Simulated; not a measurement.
# N₂H (doublet): correlated methods under varied settings

What do other methods and options give for N₂H (doublet) at this geometry, and how long do they take?

Computed with an electronic-structure code, Gaussian basis. Level: the settings change from run to run.

13 further runs of the same task are left out: 1 for a mislabelled method, 4 that didn't finish, 8 set aside as unsound or not needed.

## Step 1: What is computed

The geometry is a PBE0/def2-TZVP stationary point (not a proven minimum).

3 atoms, charge 0, spin multiplicity 2.

Atoms are counted from 1 here; the program's logs count them from 0.

Bond lengths: N1–N2 1.165 Å, N1–H3 1.057 Å. Angles: N2–N1–H3 117.5°.

## Step 2: CCSD on ROHF/6-31++G**

The input, in.yaml:

```yaml
crystal:
  periodic: [false, false, false]
  atoms:
    - {symbol: N, position_ang: [0.000000, -0.129220, 0.530635]}
    - {symbol: N, position_ang: [0.000000, 0.078417, -0.615382]}
    - {symbol: H, position_ang: [0.000000, 0.705987, 1.177680]}
basis:
  gaussian: {orbitals: "6-31++G**"}
magnetization: {spin_polarized: false, initial_magnetization: 1}
correlation: {method: ccsd, electrons: outside_noble_gas}
```

The run is started by

```console
$ dft run in.yaml --threads 1 --pin off --events-out ev --progress --plain --max-ram 2393MiB
```

Log (excerpt; [...] marks lines left out):

```text
Functional definition: HF
  name "HF"
  cite "Fock, Z. Phys. 61, 126 (1930) doi:10.1007/BF01340294"
  parent pbe
[...]
409 factors; integrals over basis functions are off by at most 7.5e-4 eV
[...]
mean field -2977.57007164 eV, -109.4236818632 hartree, gradient 2.2e-6 eV, S^2 0.750000; 1 other end points of the search recorded, 0 dependent functions left out
determinant -2977.57007164 eV, -109.4236818632 hartree, with singles and doubles -2986.46821648 eV, -109.7506826548 hartree
determinant -2975.52134812 eV, -109.3483926626 hartree, with singles and doubles -2984.40869814 eV, -109.6749967517 hartree
2 core orbitals not correlated: weight in the atoms' cores, before any rotation towards them, 1.000 or more for the frozen orbitals, at most 0.000 for the correlated occupied ones
reference -2977.57007164 eV, -109.4236818632 hartree; 6, 5 occupied and 36, 37 virtual orbitals, 409 factors
second order -8.39421714 eV of doubles, -0.11048284 eV of singles
cycle   1  -8.88691439 eV  change   -1.5e-1 eV  update   2.1e-2
[...]
cycle  10  -8.90654260 eV  change    1.5e-7 eV  update   3.2e-6
Total energy: -2986.47661424 eV, -109.7509912667 hartree
```

It took 1.1 s on 1 thread of Arm Neoverse V1, shared host.

From the report: correlation -8.9065 eV; T1 0.030; largest double amplitude 0.08.

## Step 3: CASSCF(3,7)/cc-pVDZ

Changes to in.yaml since step 2:

```diff
@@ -7,4 +7,4 @@
 basis:
-  gaussian: {orbitals: "6-31++G**"}
+  gaussian: {orbitals: cc-pVDZ}
 magnetization: {spin_polarized: false, initial_magnetization: 1}
-correlation: {method: ccsd, electrons: outside_noble_gas}
+correlation: {active_space: {window: {electrons: 3, orbitals: 7}}}
```

Same command.

Log:

```text
Functional definition: HF
  name "HF"
  cite "Fock, Z. Phys. 61, 126 (1930) doi:10.1007/BF01340294"
  parent pbe
  exchange = exact_x
  correlation = 0
319 factors; integrals over basis functions are off by at most 1.6e-3 eV
mean field evaluation 1: about -2977.0445 eV, gradient 1.3e1 eV
mean field evaluation 2: about -2977.0479 eV, gradient 1.3e1 eV
mean field evaluation 4: about -2977.6553 eV, gradient 3.2e0 eV
mean field evaluation 8: about -2977.7227 eV, gradient 2.2e-1 eV
mean field -2977.72370408 eV, -109.4293277514 hartree, gradient 5.4e-6 eV, S^2 0.750000; 0 other end points of the search recorded, 0 dependent functions left out
reference -2977.72370408 eV, -109.4293277514 hartree; 8, 7 occupied and 25, 26 virtual orbitals, 319 factors
state -2979.01618562 eV, -109.4768255718 hartree
Total energy: -2979.01618562 eV, -109.4768255718 hartree
```

Run time: 1.4 s. Hardware: 1 thread of Arm Neoverse V1, shared host.

From the report: 147 determinants; active occupations 1.92, 1.00, 0.08, 0.00, 0.00, 0.00, 0.00.

## Step 4: CCSDT(Q)/cc-pVDZ

Changes to in.yaml since step 3:

```diff
@@ -8,3 +8,5 @@
   gaussian: {orbitals: cc-pVDZ}
-magnetization: {spin_polarized: false, initial_magnetization: 1}
-correlation: {active_space: {window: {electrons: 3, orbitals: 7}}}
+magnetization: {spin_polarized: true, initial_magnetization: 1}
+hamiltonian: {xc: {name: B3LYP}}
+correlation: {method: ccsdt_q, electrons: valence}
+scf: {lower_state_search: off}
```

The command is unchanged.

Log (excerpt; [...] marks lines left out):

```text
Functional definition: B3LYP
  name "B3LYP"
  cite "Stephens, Devlin, Chabalowski & Frisch, J. Phys. Chem. 98, 11623 (1994) doi:10.1021/j100096a001"
  cite "Becke, Phys. Rev. A 38, 3098 (1988) doi:10.1103/PhysRevA.38.3098"
  cite "Lee, Yang & Parr, Phys. Rev. B 37, 785 (1988) doi:10.1103/PhysRevB.37.785"
  cite "Vosko, Wilk & Nusair, Can. J. Phys. 58, 1200 (1980) doi:10.1139/p80-159"
[...]
601 factors; integrals over basis functions are off by at most 1.4e-7 eV
[...]
mean field -2994.31176744 eV, -110.0389278361 hartree, gradient 3.1e-6 eV, S^2 0.754419; 0 other end points of the search recorded, 0 dependent functions left out
2 core orbitals not correlated: weight in the atoms' cores, before any rotation towards them, 1.000 or more for the frozen orbitals, at most 0.000 for the correlated occupied ones
reference -2977.54379190 eV, -109.4227161006 hartree; 6, 5 occupied and 25, 26 virtual orbitals, 601 factors
second order -8.64121382 eV of doubles, -0.24364437 eV of singles
cycle   1  -8.49079885 eV  change    3.9e-1 eV  update   9.3e-2
[...]
cycle  17  -9.20619597 eV  change    2.5e-7 eV  update   5.7e-7
perturbative correction -0.03924112 eV, -0.0014420845 hartree
Total energy: -2986.78922899 eV, -109.7624796469 hartree
Checks for a lower state left out: stability, starts, cluster_reference, orbital_swaps, neighbouring_geometries, increment
```

Wall time 15 s (1 thread of Arm Neoverse V1, shared host); peak memory 0.31 GiB.

From the report: ⟨S²⟩ of the determinant 0.754 (pure doublet: 0.75); correlation -9.2454 eV; T1 0.008; largest double amplitude 0.13. The orbitals are Kohn-Sham ones, so correlation energy and T1 don't compare with those on Hartree-Fock orbitals.

## Step 5: CCSDT on UHF/cc-pVDZ

Changes to in.yaml since step 4:

```diff
@@ -9,4 +9,3 @@
 magnetization: {spin_polarized: true, initial_magnetization: 1}
-hamiltonian: {xc: {name: B3LYP}}
-correlation: {method: ccsdt_q, electrons: valence}
-scf: {lower_state_search: off}
+correlation: {method: ccsdt, electrons: valence}
+output: {forces: true}
```

Same command.

Log (excerpt; [...] marks lines left out):

```text
Functional definition: HF
  name "HF"
  cite "Fock, Z. Phys. 61, 126 (1930) doi:10.1007/BF01340294"
  parent pbe
[...]
601 factors; integrals over basis functions are off by at most 1.4e-7 eV
[...]
mean field -2977.94962486 eV, -109.4376301869 hartree, gradient 1.3e-6 eV, S^2 0.844878; 1 other end points of the search recorded, 0 dependent functions left out
determinant -2977.94962486 eV, -109.4376301869 hartree, with singles and doubles -2986.46573073 eV, -109.7505913051 hartree
determinant -2975.83515731 eV, -109.3599249375 hartree, with singles and doubles -2984.37605190 eV, -109.6737970247 hartree
2 core orbitals not correlated: weight in the atoms' cores, before any rotation towards them, 1.000 or more for the frozen orbitals, at most 0.000 for the correlated occupied ones
reference -2977.94962486 eV, -109.4376301869 hartree; 6, 5 occupied and 25, 26 virtual orbitals, 601 factors
second order -7.83741666 eV of doubles, -0.00000000 eV of singles
cycle   1  -8.01770289 eV  change   -1.8e-1 eV  update   9.6e-2
[...]
cycle  19  -8.83200126 eV  change    9.1e-7 eV  update   3.2e-7
[...]
Total energy: -2986.78162612 eV, -109.7622002466 hartree
Atom 0 at     0.000000    -0.129220     0.530635 Å, force     0.000000    -0.972125     2.742461 eV/Å
Atom 1 at     0.000000     0.078417    -0.615382 Å, force    -0.000000     0.587105    -2.974673 eV/Å
Atom 2 at     0.000000     0.705987     1.177680 Å, force     0.000000     0.385020     0.232211 eV/Å
Dipole moment:     0.000000     0.228232     0.310167 e Å
```

Run time: 52 s. Hardware: 1 thread of Arm Neoverse V1, shared host; peak memory 0.66 GiB.

From the report: ⟨S²⟩ of the determinant 0.845 (pure doublet: 0.75); correlation -8.8320 eV; T1 0.040; largest double amplitude 0.14.

## Step 6: All runs side by side

Where basis and cores are those of an earlier UCCSDT(Q)/cc-pVDZ run (-2986.8149 eV), and the state is the same kind, the miss against it is given.

| level | correlated | functions | energy (eV) | from UCCSDT(Q) (meV) | time |
| --- | --- | --- | --- | --- | --- |
| CCSD on ROHF/6-31++G** | outside noble gas | 44 | -2986.4766 |  | 1.1 s |
| CASSCF(3,7)/cc-pVDZ |  | 33 | -2979.0162 | 7798.7 | 1.4 s |
| CCSDT(Q)/cc-pVDZ (on B3LYP orbitals) | valence | 33 | -2986.7892 | 25.6 | 15 s |
| CCSDT on UHF/cc-pVDZ | valence | 33 | -2986.7816 | 33.2 | 52 s |

## Step 7: What came out

```
quantity                          value
    runs                              4
quickest  CCSD on ROHF/6-31++G**, 1.1 s
 slowest     CCSDT on UHF/cc-pVDZ, 52 s
```

What this shows: Total energies in different bases, with other cores or another treatment of relativity can't be set against each other. CCSDT on UHF/cc-pVDZ took 48 times as long as CCSD on ROHF/6-31++G**; the jobs differ in more than the method. Among the correlated runs with a miss given, it spans +26 to +33 meV. Hartree-Fock, CASSCF and CASCI lack dynamic correlation by design. Cores frozen from Kohn-Sham orbitals shift the total energy.
